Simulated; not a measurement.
**SiPHO (singlet): one geometry, many settings at a displaced geometry (v1)**

What do other methods and options give for SiPHO (singlet) at this geometry, and how long do they take?

Method: the settings change from run to run; program: unnamed code, Gaussian basis.

13 further runs of the same task are left out: 5 that didn't finish, 8 set aside as unsound or not needed.

### Step 1. The system

The geometry is a PBE0/def2-TZVP stationary point (not a proven minimum) with its atoms shifted at random (size 0.040 Å).

4 atoms, charge 0, spin multiplicity 1.

Atoms are counted from 1 here; the program's logs count them from 0.

Bond lengths: O1–P2 1.578 Å, O1–Si3 1.950 Å, P2–Si3 2.213 Å, Si3–H4 1.485 Å. Angles: P2–O1–Si3 76.9°, O1–P2–Si3 59.1°, O1–Si3–P2 44.0°, O1–Si3–H4 93.3°, P2–Si3–H4 77.8°.

### Step 2. MP2 on RHF/6-31G*

Contents of in.yaml:

```yaml
crystal:
  periodic: [false, false, false]
  atoms:
    - {symbol: O, position_ang: [0.064004, 1.032225, 0.357897]}
    - {symbol: P, position_ang: [-0.030630, -0.422387, 0.961215]}
    - {symbol: Si, position_ang: [-0.049225, -0.097593, -1.227737]}
    - {symbol: H, position_ang: [1.296928, -0.685669, -1.008942]}
basis:
  gaussian: {orbitals: "6-31G*"}
magnetization: {spin_polarized: false}
hamiltonian: {pseudopotentials: {relativity: none}}
correlation: {method: mp2, electrons: all}
```

The run is started by

```sh
$ dft run in.yaml --threads 1 --pin off --events-out ev --progress --plain --max-ram 2393MiB
```

Log:

```text
Functional definition: HF
  name "HF"
  cite "Fock, Z. Phys. 61, 126 (1930) doi:10.1007/BF01340294"
  parent pbe
  exchange = exact_x
  correlation = 0
491 factors; integrals over basis functions are off by at most 8.2e-4 eV
mean field evaluation 1: about -19181.1058 eV, gradient 3.4e1 eV
mean field evaluation 2: about -19181.1576 eV, gradient 3.4e1 eV
mean field evaluation 4: about -19183.7595 eV, gradient 2.8e0 eV
mean field evaluation 8: about -19183.8538 eV, gradient 4.8e-1 eV
mean field evaluation 16: about -19178.3136 eV, gradient 1.1e1 eV
mean field -19183.85935403 eV, -704.9938279739 hartree, gradient 4.9e-6 eV, S^2 0.000000; 2 other end points of the search recorded, 0 dependent functions left out; unrestricted orbitals would lower it
reference -19183.85935403 eV, -704.9938279739 hartree; 19, 19 occupied and 36, 36 virtual orbitals, 491 factors
second order -10.69627982 eV of doubles, -0.00000000 eV of singles
Total energy: -19194.55563386 eV, -705.3869090072 hartree
```

Wall time 0.48 s (1 thread of Arm Neoverse V2, shared host).

### Step 3. CCSDT on RHF/STO-3G

Edit in.yaml of step 2 so:

```diff
@@ -8,5 +8,4 @@
 basis:
-  gaussian: {orbitals: "6-31G*"}
+  gaussian: {orbitals: STO-3G}
 magnetization: {spin_polarized: false}
-hamiltonian: {pseudopotentials: {relativity: none}}
-correlation: {method: mp2, electrons: all}
+correlation: {method: ccsdt, electrons: outside_noble_gas}
```

The command is unchanged.

Log:

```text
Functional definition: HF
  name "HF"
  cite "Fock, Z. Phys. 61, 126 (1930) doi:10.1007/BF01340294"
  parent pbe
  exchange = exact_x
  correlation = 0
433 factors; integrals over basis functions are off by at most 3.7e-8 eV
mean field evaluation 1: about -18958.9463 eV, gradient 2.3e1 eV
mean field evaluation 2: about -18959.0120 eV, gradient 2.3e1 eV
mean field evaluation 4: about -18961.2093 eV, gradient 1.6e0 eV
mean field evaluation 8: about -18961.2416 eV, gradient 5.9e-4 eV
mean field evaluation 16: about -18961.1429 eV, gradient 1.6e0 eV
mean field -18961.24063840 eV, -696.8127410705 hartree, gradient 1.3e-6 eV, S^2 0.000000; 0 other end points of the search recorded, 0 dependent functions left out; unrestricted orbitals would lower it
11 core orbitals not correlated: weight in the atoms' cores, before any rotation towards them, 1.000 or more for the frozen orbitals, at most 0.000 for the correlated occupied ones
reference -18961.24063840 eV, -696.8127410705 hartree; 8, 8 occupied and 5, 5 virtual orbitals, 433 factors
second order -4.21052238 eV of doubles, -0.00000000 eV of singles
cycle   1  -4.09101733 eV  change    1.2e-1 eV  update   2.0e-1
cycle   2  -4.73297507 eV  change   -6.4e-1 eV  update   1.4e-1
cycle   3  -5.15505104 eV  change   -4.2e-1 eV  update   4.8e-2
cycle   4  -5.14857177 eV  change    6.5e-3 eV  update   1.8e-2
cycle   5  -5.14441313 eV  change    4.2e-3 eV  update   1.1e-2
cycle   6  -5.15379102 eV  change   -9.4e-3 eV  update   5.5e-3
cycle   7  -5.16149803 eV  change   -7.7e-3 eV  update   3.6e-3
cycle   8  -5.15669015 eV  change    4.8e-3 eV  update   2.4e-3
cycle   9  -5.15617677 eV  change    5.1e-4 eV  update   1.4e-3
cycle  10  -5.15867286 eV  change   -2.5e-3 eV  update   6.6e-4
cycle  11  -5.15812203 eV  change    5.5e-4 eV  update   3.6e-4
cycle  12  -5.15820518 eV  change   -8.3e-5 eV  update   2.0e-4
cycle  13  -5.15806706 eV  change    1.4e-4 eV  update   1.3e-4
cycle  14  -5.15791132 eV  change    1.6e-4 eV  update   8.2e-5
cycle  15  -5.15805541 eV  change   -1.4e-4 eV  update   5.2e-5
cycle  16  -5.15807477 eV  change   -1.9e-5 eV  update   3.3e-5
cycle  17  -5.15810446 eV  change   -3.0e-5 eV  update   2.0e-5
cycle  18  -5.15809137 eV  change    1.3e-5 eV  update   1.1e-5
cycle  19  -5.15808420 eV  change    7.2e-6 eV  update   4.9e-6
cycle  20  -5.15808279 eV  change    1.4e-6 eV  update   2.8e-6
cycle  21  -5.15808432 eV  change   -1.5e-6 eV  update   1.8e-6
cycle  22  -5.15808609 eV  change   -1.8e-6 eV  update   1.1e-6
cycle  23  -5.15808616 eV  change   -6.7e-8 eV  update   5.9e-7
Total energy: -18966.39872456 eV, -697.0022972406 hartree
```

It took 0.33 s on 1 thread of Arm Neoverse V2, shared host.

From the report: correlation -5.1581 eV; T1 0.041; largest double amplitude 0.13.

### Step 4. MP2 on RHF/def2-mTZVP

Edit in.yaml of step 3 so:

```diff
@@ -8,4 +8,4 @@
 basis:
-  gaussian: {orbitals: STO-3G}
+  gaussian: {orbitals: def2-mTZVP, point_charges: [{charge: 1.00, position_ang: [6.102, 0.216, -0.565]}]}
 magnetization: {spin_polarized: false}
-correlation: {method: ccsdt, electrons: outside_noble_gas}
+correlation: {method: mp2, electrons: outside_noble_gas}
```

The command is unchanged.

Log:

```text
Functional definition: HF
  name "HF"
  cite "Fock, Z. Phys. 61, 126 (1930) doi:10.1007/BF01340294"
  parent pbe
  exchange = exact_x
  correlation = 0
601 factors; integrals over basis functions are off by at most 9.5e-4 eV
mean field evaluation 1: about -19182.7837 eV, gradient 3.7e1 eV
mean field evaluation 2: about -19182.8252 eV, gradient 3.7e1 eV
mean field evaluation 4: about -19185.7227 eV, gradient 3.1e0 eV
mean field evaluation 8: about -19185.8292 eV, gradient 5.1e-1 eV
mean field evaluation 16: about -19180.6662 eV, gradient 1.0e1 eV
mean field -19185.83549072 eV, -705.0664496574 hartree, gradient 9.9e-6 eV, S^2 0.000000; 2 other end points of the search recorded, 0 dependent functions left out; unrestricted orbitals would lower it
11 core orbitals not correlated: weight in the atoms' cores, before any rotation towards them, 1.000 or more for the frozen orbitals, at most 0.000 for the correlated occupied ones
reference -19185.83549072 eV, -705.0664496574 hartree; 8, 8 occupied and 52, 52 virtual orbitals, 601 factors
second order -10.72075703 eV of doubles, -0.00000000 eV of singles
Total energy: -19196.55624774 eV, -705.4604302114 hartree
```

Wall time 0.78 s (1 thread of Arm Neoverse V2, shared host).

### Step 5. HF/def2-SVP

Edit in.yaml of step 4 so:

```diff
@@ -8,4 +8,5 @@
 basis:
-  gaussian: {orbitals: def2-mTZVP, point_charges: [{charge: 1.00, position_ang: [6.102, 0.216, -0.565]}]}
+  gaussian: {orbitals: def2-SVP}
 magnetization: {spin_polarized: false}
-correlation: {method: mp2, electrons: outside_noble_gas}
+hamiltonian: {xc: hf}
+output: {orbitals: {seedname: orbitals}}
```

Same command.

Log:

```text
Functional definition: HF
  name "HF"
  cite "Fock, Z. Phys. 61, 126 (1930) doi:10.1007/BF01340294"
  parent pbe
  exchange = exact_x
  correlation = 0
503 factors; integrals over basis functions are off by at most 9.7e-4 eV
mean field evaluation 1: about -19175.0197 eV, gradient 3.3e1 eV
mean field evaluation 2: about -19175.0219 eV, gradient 3.3e1 eV
mean field evaluation 4: about -19177.5045 eV, gradient 2.9e0 eV
mean field evaluation 8: about -19177.5976 eV, gradient 2.0e-1 eV
mean field evaluation 16: about -19174.7002 eV, gradient 6.7e0 eV
mean field evaluation 32: about -19160.2740 eV, gradient 1.0e1 eV
mean field -19177.59848811 eV, -704.7637453951 hartree, gradient 2.5e-5 eV, S^2 0.000000; 0 other end points of the search recorded, 0 dependent functions left out
reference -19177.59848811 eV, -704.7637453951 hartree; 19, 19 occupied and 36, 36 virtual orbitals, 503 factors
Total energy: -19177.59848811 eV, -704.7637453951 hartree
```

Run time: 0.39 s. Hardware: 1 thread of Arm Neoverse V2, shared host.

### Step 6. NEVPT4(SD)(6,3)/STO-3G

Edit in.yaml of step 5 so:

```diff
@@ -8,5 +8,3 @@
 basis:
-  gaussian: {orbitals: def2-SVP}
-magnetization: {spin_polarized: false}
-hamiltonian: {xc: hf}
-output: {orbitals: {seedname: orbitals}}
+  gaussian: {orbitals: STO-3G}
+correlation: {method: fic_nevpt4_sd, electrons: all, active_space: {window: {electrons: 6, orbitals: 3}}}
```

Same command.

Log:

```text
Functional definition: HF
  name "HF"
  cite "Fock, Z. Phys. 61, 126 (1930) doi:10.1007/BF01340294"
  parent pbe
  exchange = exact_x
  correlation = 0
281 factors; integrals over basis functions are off by at most 2.1e-5 eV
mean field evaluation 1: about -18958.9451 eV, gradient 2.3e1 eV
mean field evaluation 2: about -18959.0117 eV, gradient 2.3e1 eV
mean field evaluation 4: about -18961.2092 eV, gradient 1.6e0 eV
mean field evaluation 8: about -18961.2414 eV, gradient 5.9e-4 eV
mean field -18961.24043975 eV, -696.8127337703 hartree, gradient 1.3e-6 eV, S^2 0.000000; 0 other end points of the search recorded, 0 dependent functions left out; unrestricted orbitals would lower it
reference -18961.24043975 eV, -696.8127337703 hartree; 19, 19 occupied and 5, 5 virtual orbitals, 281 factors
state -18961.24043975 eV, -696.8127337703 hartree
state -18961.24043975 eV, -696.8127337703 hartree; corrected -18966.11645142 eV, -696.9919238942 hartree
WARN: 3 active orbitals are nearly empty or full. The corrections depend on them more than the energy does, and are more stable in an active space without them
Total energy: -18966.11645142 eV, -696.9919238942 hartree
```

Wall time 0.39 s (1 thread of Arm Neoverse V2, shared host).

From the report: 1 determinant; active occupations 2.00, 2.00, 2.00. The report marks this result as in doubt.

### Step 7. MP2 on UHF/cc-pVDZ

Edit in.yaml of step 6 so:

```diff
@@ -8,3 +8,5 @@
 basis:
-  gaussian: {orbitals: STO-3G}
-correlation: {method: fic_nevpt4_sd, electrons: all, active_space: {window: {electrons: 6, orbitals: 3}}}
+  gaussian: {orbitals: cc-pVDZ, fitting: {mean_field: def2-universal-jkfit}}
+magnetization: {spin_polarized: true, initial_magnetization: 0}
+hamiltonian: {pseudopotentials: {relativity: none}}
+correlation: {method: mp2, electrons: outside_noble_gas}
```

Launched as before.

Log:

```text
Functional definition: HF
  name "HF"
  cite "Fock, Z. Phys. 61, 126 (1930) doi:10.1007/BF01340294"
  parent pbe
  exchange = exact_x
  correlation = 0
351 factors; integrals over basis functions are off by at most 3.5e-1 eV
mean field evaluation 1: about -19182.2911 eV, gradient 2.3e1 eV
mean field evaluation 2: about -19182.9023 eV, gradient 2.2e1 eV
mean field evaluation 4: about -19184.8196 eV, gradient 7.5e-1 eV
mean field evaluation 8: about -19184.8432 eV, gradient 1.3e-6 eV
mean field evaluation 16: about -19184.4582 eV, gradient 3.6e0 eV
mean field evaluation 32: about -19181.2034 eV, gradient 6.5e0 eV
mean field -19184.91892399 eV, -705.0327664517 hartree, gradient 2.8e-6 eV, S^2 0.466524; 8 other end points of the search recorded, 0 dependent functions left out
11 core orbitals not correlated: weight in the atoms' cores, before any rotation towards them, 1.000 or more for the frozen orbitals, at most 0.000 for the correlated occupied ones
reference -19184.91892399 eV, -705.0327664517 hartree; 8, 8 occupied and 36, 36 virtual orbitals, 351 factors
second order -10.18652345 eV of doubles, -0.00000000 eV of singles
Total energy: -19195.10544744 eV, -705.4071142837 hartree
```

It took 1.4 s on 1 thread of Arm Neoverse V2, shared host.

From the report: ⟨S²⟩ of the determinant 0.467 (pure singlet: 0.00).

### Step 8. MP2 on RHF/cc-pVDZ

Edit in.yaml of step 7 so:

```diff
@@ -8,5 +8,5 @@
 basis:
-  gaussian: {orbitals: cc-pVDZ, fitting: {mean_field: def2-universal-jkfit}}
-magnetization: {spin_polarized: true, initial_magnetization: 0}
-hamiltonian: {pseudopotentials: {relativity: none}}
+  gaussian: {orbitals: cc-pVDZ}
+magnetization: {spin_polarized: false}
 correlation: {method: mp2, electrons: outside_noble_gas}
+accuracy: high
```

Same command.

Log:

```text
Functional definition: HF
  name "HF"
  cite "Fock, Z. Phys. 61, 126 (1930) doi:10.1007/BF01340294"
  parent pbe
  exchange = exact_x
  correlation = 0
1207 factors; integrals over basis functions are off by at most 3.4e-9 eV
mean field evaluation 1: about -19182.2731 eV, gradient 3.2e1 eV
mean field evaluation 2: about -19182.2871 eV, gradient 3.2e1 eV
mean field evaluation 4: about -19184.7473 eV, gradient 2.9e0 eV
mean field evaluation 8: about -19184.8445 eV, gradient 2.0e-1 eV
mean field evaluation 16: about -19184.8454 eV, gradient 2.4e-8 eV
mean field -19184.84537196 eV, -705.0300634643 hartree, gradient 2.5e-8 eV, S^2 0.000000; 2 other end points of the search recorded, 0 dependent functions left out; unrestricted orbitals would lower it
11 core orbitals not correlated: weight in the atoms' cores, before any rotation towards them, 1.000 or more for the frozen orbitals, at most 0.000 for the correlated occupied ones
reference -19184.84537196 eV, -705.0300634643 hartree; 8, 8 occupied and 36, 36 virtual orbitals, 1207 factors
second order -10.51197610 eV of doubles, -0.00000000 eV of singles
Total energy: -19195.35734806 eV, -705.4163714606 hartree
```

Wall time 1.2 s (1 thread of Arm Neoverse V2, shared host).

### Step 9. CCSDT(Q) on RHF/6-31G

Edit in.yaml of step 8 so:

```diff
@@ -8,5 +8,4 @@
 basis:
-  gaussian: {orbitals: cc-pVDZ}
+  gaussian: {orbitals: 6-31G, point_charges: [{charge: 1.00, position_ang: [5.003, -0.160, 0.517]}]}
 magnetization: {spin_polarized: false}
-correlation: {method: mp2, electrons: outside_noble_gas}
-accuracy: high
+correlation: {method: ccsdt_q, electrons: outside_noble_gas}
```

Launched as before.

Log:

```text
Functional definition: HF
  name "HF"
  cite "Fock, Z. Phys. 61, 126 (1930) doi:10.1007/BF01340294"
  parent pbe
  exchange = exact_x
  correlation = 0
766 factors; integrals over basis functions are off by at most 6.3e-8 eV
mean field evaluation 1: about -19177.6420 eV, gradient 3.2e1 eV
mean field evaluation 2: about -19177.6532 eV, gradient 3.2e1 eV
mean field evaluation 4: about -19180.1961 eV, gradient 2.3e0 eV
mean field evaluation 8: about -19180.2846 eV, gradient 1.7e-1 eV
mean field evaluation 16: about -19177.9533 eV, gradient 3.4e1 eV
mean field evaluation 32: about -19160.5484 eV, gradient 1.4e1 eV
mean field evaluation 64: about -19153.8801 eV, gradient 5.6e1 eV
mean field evaluation 96: about -19176.9238 eV, gradient 1.5e-1 eV
mean field -19180.28529817 eV, -704.8624838436 hartree, gradient 3.0e-6 eV, S^2 0.000000; 5 other end points of the search recorded, 0 dependent functions left out; unrestricted orbitals would lower it
determinant -19180.28529817 eV, -704.8624838436 hartree, with singles and doubles -19187.26467024 eV, -705.1189710362 hartree
determinant -19176.93995358 eV, -704.7395446974 hartree, with singles and doubles -19183.51628553 eV, -704.9812204389 hartree
11 core orbitals not correlated: weight in the atoms' cores, before any rotation towards them, 1.000 or more for the frozen orbitals, at most 0.000 for the correlated occupied ones
reference -19180.28529817 eV, -704.8624838436 hartree; 8, 8 occupied and 18, 18 virtual orbitals, 766 factors
second order -6.59343026 eV of doubles, -0.00000000 eV of singles
cycle   1  -6.39145348 eV  change    2.0e-1 eV  update   1.6e-1
cycle   2  -6.90578022 eV  change   -5.1e-1 eV  update   1.0e-1
cycle   3  -7.27805112 eV  change   -3.7e-1 eV  update   4.6e-2
cycle   4  -7.29740381 eV  change   -1.9e-2 eV  update   2.2e-2
cycle   5  -7.28873453 eV  change    8.7e-3 eV  update   1.3e-2
cycle   6  -7.29705115 eV  change   -8.3e-3 eV  update   9.5e-3
cycle   7  -7.30654549 eV  change   -9.5e-3 eV  update   6.5e-3
cycle   8  -7.30506604 eV  change    1.5e-3 eV  update   4.0e-3
cycle   9  -7.30603303 eV  change   -9.7e-4 eV  update   2.2e-3
cycle  10  -7.30876021 eV  change   -2.7e-3 eV  update   9.8e-4
cycle  11  -7.30772980 eV  change    1.0e-3 eV  update   5.4e-4
cycle  12  -7.30797390 eV  change   -2.4e-4 eV  update   3.3e-4
cycle  13  -7.30790786 eV  change    6.6e-5 eV  update   2.1e-4
cycle  14  -7.30779201 eV  change    1.2e-4 eV  update   1.1e-4
cycle  15  -7.30784877 eV  change   -5.7e-5 eV  update   7.2e-5
cycle  16  -7.30790737 eV  change   -5.9e-5 eV  update   4.9e-5
cycle  17  -7.30793301 eV  change   -2.6e-5 eV  update   3.1e-5
cycle  18  -7.30795369 eV  change   -2.1e-5 eV  update   2.0e-5
cycle  19  -7.30794405 eV  change    9.6e-6 eV  update   1.2e-5
cycle  20  -7.30794456 eV  change   -5.1e-7 eV  update   8.7e-6
cycle  21  -7.30795452 eV  change   -1.0e-5 eV  update   6.4e-6
cycle  22  -7.30795820 eV  change   -3.7e-6 eV  update   3.9e-6
cycle  23  -7.30795964 eV  change   -1.4e-6 eV  update   2.4e-6
cycle  24  -7.30796043 eV  change   -7.9e-7 eV  update   1.5e-6
perturbative correction -0.05013269 eV, -0.0018423424 hartree
Total energy: -19187.64339129 eV, -705.1328887781 hartree
```

Run time: 5.5 s. Hardware: 1 thread of Arm Neoverse V2, shared host.

From the report: correlation -7.3581 eV; T1 0.041; largest double amplitude 0.09.

[end of part 1 of 2]
